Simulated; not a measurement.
In LDA in a plane-wave PAW code, Cr in the bcc (W type) structure (Im-3m) relaxes to a = 2.788 Å.

Electronic character: metallic (no gap). The magnetic state found is non-magnetic (starting moments vanished).

Measured, for comparison: a (Å) 2.877 [static lattice; 0 K; as given in H. Levämäki, M. P. J. Punkkinen, K. Kokko et al., Physical Review B (2014), arXiv:1402.3671] against 2.788. The calculation is for a static lattice.

The LDA relaxation kept the symmetry of its start. The workflow began spin-polarised and lost its moments. Textbook magnetic order: a spin-density-wave antiferromagnet.

Potentials: the later of the program's two PAW sets.
